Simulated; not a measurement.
# BNHS (quartet): wave-function methods side by side at distance B1–S2 = 1.717 Å, cc-pVDZ, part 2 of 2

Gaussian basis; cc-pVDZ, core rule «outside noble gas», up to 7 orbitals frozen. Earlier steps stand in the parts before.

### 8 CCSDT(Q) on UHF

File in.yaml:

```yaml
crystal:
  periodic: [false, false, false]
  atoms:
    - {symbol: B, position_ang: [0.000000, -0.640544, 1.467262]}
    - {symbol: S, position_ang: [0.000000, 0.422404, 0.118737]}
    - {symbol: N, position_ang: [0.000000, -0.487577, -1.259149]}
    - {symbol: H, position_ang: [0.000000, 0.208234, -2.017340]}
basis:
  gaussian: {orbitals: cc-pVDZ}
magnetization: {spin_polarized: true, initial_magnetization: 3}
correlation: {method: ccsdt_q, electrons: outside_noble_gas}
```

The run is started by

```
> dft run in.yaml --threads 1 --pin off --events-out ev --progress --plain --max-ram 2393MiB
```

The log of the run, cut to the lines that bear on the results:

```text
Functional definition: HF
  name "HF"
  cite "Fock, Z. Phys. 61, 126 (1930) doi:10.1007/BF01340294"
  parent pbe
[...]
989 factors; integrals over basis functions are off by at most 1.5e-7 eV
[...]
mean field -12982.41481999 eV, -477.0949448378 hartree, gradient 5.2e-6 eV, S^2 3.805225; 6 other end points of the search recorded, 0 dependent functions left out
determinant -12982.41481999 eV, -477.0949448378 hartree, with singles and doubles -12991.62245747 eV, -477.4333192739 hartree
determinant -12980.90664914 eV, -477.0395205812 hartree, with singles and doubles -12989.97425529 eV, -477.3727489612 hartree
determinant -12980.04714340 eV, -477.0079343280 hartree, with singles and doubles -12989.29289967 eV, -477.3477096039 hartree
7 core orbitals not correlated: weight in the atoms' cores, before any rotation towards them, 1.000 or more for the frozen orbitals, at most 0.000 for the correlated occupied ones
reference -12982.41481999 eV, -477.0949448378 hartree; 9, 6 occupied and 35, 38 virtual orbitals, 989 factors
second order -8.21614318 eV of doubles, -0.00000000 eV of singles
cycle   1  -8.75684593 eV  change   -5.4e-1 eV  update   1.0e-1
[...]
cycle  23  -9.59758637 eV  change   -5.0e-7 eV  update   7.5e-7
perturbative correction -0.03295542 eV, -0.0012110895 hartree
Total energy: -12992.04536178 eV, -477.4488607209 hartree
```

Run time: 3.6 min. Hardware: 1 thread of AMD EPYC, shared host; peak memory 0.75 GiB.

From the report: ⟨S²⟩ of the determinant 3.805 (pure quartet: 3.75); correlation -9.6305 eV; T1 0.037; largest double amplitude 0.05.

### 9 CASSCF and MRCISD+Q, 5 electrons in 5 orbitals

in.yaml, as its differences from that of step 8:

```diff
@@ -9,3 +9,3 @@
   gaussian: {orbitals: cc-pVDZ}
-magnetization: {spin_polarized: true, initial_magnetization: 3}
-correlation: {method: ccsdt_q, electrons: outside_noble_gas}
+magnetization: {spin_polarized: false, initial_magnetization: 3}
+correlation: {method: fic_mrcisd_q, electrons: outside_noble_gas, active_space: {window: {electrons: 5, orbitals: 5}}}
```

Launched as before.

The log of the run, cut to the lines that bear on the results:

```text
Functional definition: HF
  name "HF"
  cite "Fock, Z. Phys. 61, 126 (1930) doi:10.1007/BF01340294"
  parent pbe
[...]
506 factors; integrals over basis functions are off by at most 1.2e-3 eV
[...]
mean field -12982.13051437 eV, -477.0844967990 hartree, gradient 1.6e-6 eV, S^2 3.750000; 8 other end points of the search recorded, 0 dependent functions left out
reference -12982.13051437 eV, -477.0844967990 hartree; 16, 13 occupied and 35, 38 virtual orbitals, 506 factors
state -12982.66795499 eV, -477.1042473773 hartree
contracted CI cycle   1: correlation 0.00000000 eV, 0.0000000000 hartree, residual 2.51e1 eV
contracted CI cycle   2: correlation -7.67201515 eV, -0.2819413565 hartree, residual 4.49e0 eV
contracted CI cycle   3: correlation -7.96634644 eV, -0.2927578317 hartree, residual 1.35e0 eV
[...]
contracted CI cycle   3: correlation -7.99542912 eV, -0.2938266007 hartree, residual 1.40e0 eV
contracted CI cycle   4: correlation -8.02713608 eV, -0.2949918098 hartree, residual 4.90e-1 eV
contracted CI cycle   5: correlation -8.03146055 eV, -0.2951507314 hartree, residual 1.82e-1 eV
contracted CI cycle   6: correlation -8.03208048 eV, -0.2951735133 hartree, residual 6.58e-2 eV
contracted CI cycle   7: correlation -8.03215647 eV, -0.2951763057 hartree, residual 2.26e-2 eV
contracted CI cycle   8: correlation -8.03216559 eV, -0.2951766411 hartree, residual 8.28e-3 eV
contracted CI cycle   9: correlation -8.03216686 eV, -0.2951766876 hartree, residual 3.18e-3 eV
contracted CI cycle  10: correlation -8.03216704 eV, -0.2951766945 hartree, residual 1.24e-3 eV
state -12982.64351105 eV, -477.1033490793 hartree; corrected -12991.70076575 eV, -477.4361970502 hartree
state -12982.66795499 eV, -477.1042473773 hartree; corrected -12991.70600508 eV, -477.4363895921 hartree
[...]
Total energy: -12991.70600508 eV, -477.4363895921 hartree
```

Wall time 15 s (1 thread of AMD EPYC, shared host).

From the report: 17 determinants; active occupations 1.98, 1.00, 1.00, 1.00, 0.02.

### 10 CASSCF and NEVPT2, 5 electrons in 5 orbitals

in.yaml, as its differences from that of step 9:

```diff
@@ -10,2 +10,2 @@
 magnetization: {spin_polarized: false, initial_magnetization: 3}
-correlation: {method: fic_mrcisd_q, electrons: outside_noble_gas, active_space: {window: {electrons: 5, orbitals: 5}}}
+correlation: {method: sc_nevpt2, electrons: outside_noble_gas, active_space: {window: {electrons: 5, orbitals: 5}}}
```

Same command.

The log of the run, cut to the lines that bear on the results:

```text
Functional definition: HF
  name "HF"
  cite "Fock, Z. Phys. 61, 126 (1930) doi:10.1007/BF01340294"
  parent pbe
[...]
506 factors; integrals over basis functions are off by at most 1.2e-3 eV
[...]
mean field -12982.13051437 eV, -477.0844967990 hartree, gradient 1.6e-6 eV, S^2 3.750000; 8 other end points of the search recorded, 0 dependent functions left out
reference -12982.13051437 eV, -477.0844967990 hartree; 16, 13 occupied and 35, 38 virtual orbitals, 506 factors
state -12982.66795499 eV, -477.1042473773 hartree
state -12982.66795499 eV, -477.1042473773 hartree; corrected -12990.49236716 eV, -477.3917892210 hartree
state -12982.64351105 eV, -477.1033490793 hartree
state -12982.64351105 eV, -477.1033490793 hartree; corrected -12990.44231732 eV, -477.3899499233 hartree
state -12982.66795499 eV, -477.1042473773 hartree; corrected -12990.49236716 eV, -477.3917892210 hartree
[...]
Total energy: -12990.49236716 eV, -477.3917892210 hartree
```

Wall time 12 s (1 thread of AMD EPYC, shared host).

From the report: 17 determinants; active occupations 1.98, 1.00, 1.00, 1.00, 0.02.

### 11 CASSCF and NEVPT2, 11 electrons in 11 orbitals

in.yaml, as its differences from that of step 10:

```diff
@@ -10,2 +10,2 @@
 magnetization: {spin_polarized: false, initial_magnetization: 3}
-correlation: {method: sc_nevpt2, electrons: outside_noble_gas, active_space: {window: {electrons: 5, orbitals: 5}}}
+correlation: {method: sc_nevpt2, electrons: outside_noble_gas, active_space: {window: {electrons: 11, orbitals: 11}, shells: [{species: B, l: s, shell: 2}, {species: B, l: p, shell: 2}, {species: H, l: s, shell: 1}, {species: "N", l: p, shell: 2}, {species: S, l: p, shell: 3}]}}
```

Same command.

The log of the run, cut to the lines that bear on the results:

```text
Functional definition: HF
  name "HF"
  cite "Fock, Z. Phys. 61, 126 (1930) doi:10.1007/BF01340294"
  parent pbe
[...]
989 factors; integrals over basis functions are off by at most 1.5e-7 eV
[...]
mean field -12982.13062598 eV, -477.0845009007 hartree, gradient 1.5e-6 eV, S^2 3.750000; 8 other end points of the search recorded, 0 dependent functions left out
reference -12982.13062598 eV, -477.0845009007 hartree; 16, 13 occupied and 35, 38 virtual orbitals, 989 factors
state -12984.77857029 eV, -477.1818110593 hartree
state -12984.77857029 eV, -477.1818110593 hartree; corrected -12990.68824573 eV, -477.3989876259 hartree
Total energy: -12990.68824573 eV, -477.3989876259 hartree
Checks for a lower state left out: starts, orbital_swaps
```

Wall time 33 s (1 thread of AMD EPYC, shared host).

From the report: 54,692 determinants; active occupations 1.98, 1.97, 1.97, 1.95, 1.00, 1.00, 1.00, 0.05, 0.04, 0.02, 0.02.

### 12 How many determinants matter

Natural occupations of the CASSCF valence state about the gap (report; correlated orbitals 2 to 11): 1.972, 1.965, 1.954, 1.001, 1.001, 0.999, 0.048, 0.037, 0.024, 0.020. The count of effectively unpaired electrons, Σ n²(2 − n)², is 3.04; a single determinant of this spin has 3.

### 13 All levels against the top one

The yardstick is UCCSDT(Q), where the cluster series has nearly closed. Rows without a time come out of other runs: HF, MP2 and CCSD of CCSD(T), CCSDT of CCSDT(Q), CASSCF and MRCISD of the multireference runs. The times of RCCSD(T), UCCSD(T) include forces.

Differences are taken before rounding.

| method | energy from the lowest RHF (meV) | from UCCSDT(Q) (meV) | time |
| --- | --- | --- | --- |
| RHF | 0.0 | +9914.8 |  |
| UHF | -284.2 | +9630.7 |  |
| RMP2 | -8475.7 | +1439.1 |  |
| UMP2 | -8500.3 | +1414.5 |  |
| CISD | -8482.5 | +1432.3 | 77 s |
| RCCSD | -9489.3 | +425.5 |  |
| UCCSD | -9496.8 | +418.0 |  |
| RCCSD(T) | -9835.9 | +79.0 | 37 s |
| UCCSD(T) | -9834.5 | +80.4 | 33 s |
| BCCD(T) | -9840.4 | +74.4 | 28 s |
| RCCSDT | -9881.0 | +33.8 |  |
| UCCSDT | -9881.9 | +33.0 |  |
| RCCSDT(Q) | -9911.5 | +3.3 | 4.5 min |
| UCCSDT(Q) | -9914.8 | 0 | 3.6 min |
| CASSCF pair | -537.4 | +9377.4 |  |
| NEVPT2 pair | -8361.9 | +1553.0 | 12 s |
| MRCISD pair | -8540.3 | +1374.5 |  |
| MRCISD+Q pair | -9575.5 | +339.4 | 15 s |
| CASSCF valence | -2648.1 | +7266.8 |  |
| NEVPT2 valence | -8557.7 | +1357.1 | 33 s |

Among the levels timed on like hardware and quicker than the yardstick, those that no quicker one beats, quickest first: NEVPT2 pair (12 s, +1553.0 meV); MRCISD+Q pair (15 s, +339.4 meV); BCCD(T) (28 s, +74.4 meV).

### 14 Summary of results

What follows sums up all 2 parts.

```
                         quantity                      value
   UCCSDT(Q) below the RHF energy                 -9.9148 eV
              RMP2 from UCCSDT(Q)                +1439.1 meV
              UMP2 from UCCSDT(Q)                +1414.5 meV
             RCCSD from UCCSDT(Q)                 +425.5 meV
          RCCSD(T) from UCCSDT(Q)                  +79.0 meV
          UCCSD(T) from UCCSDT(Q)                  +80.4 meV
         RCCSDT(Q) from UCCSDT(Q)                   +3.3 meV
       NEVPT2 pair from UCCSDT(Q)                +1553.0 meV
     MRCISD+Q pair from UCCSDT(Q)                 +339.4 meV
    NEVPT2 valence from UCCSDT(Q)                +1357.1 meV
levels within 1 kcal/mol (43 meV)  RCCSDT, UCCSDT, RCCSDT(Q)
                    T1 diagnostic                      0.046
   effectively unpaired electrons                       3.04
```

**Reading.** RCCSD(T) misses by +79.0 meV, 0.8 % of the correlation energy. The occupations are near whole numbers, but T1 = 0.046 shows that the orbitals relax strongly. Of the multireference levels listed MRCISD+Q pair comes nearest in total energy (+339.4 meV), which doesn't show that its space is the better one. These misses are within one basis, not against nature; the frozen cores of restricted and unrestricted runs differ, which can shift their rows.

BCCD(T) reaches 74.4 meV from the reference in 28 s, where UCCSDT(Q) took 3.6 min; the quickest level in the cost chart, NEVPT2 pair, takes 12 s and misses by 1553.0 meV.
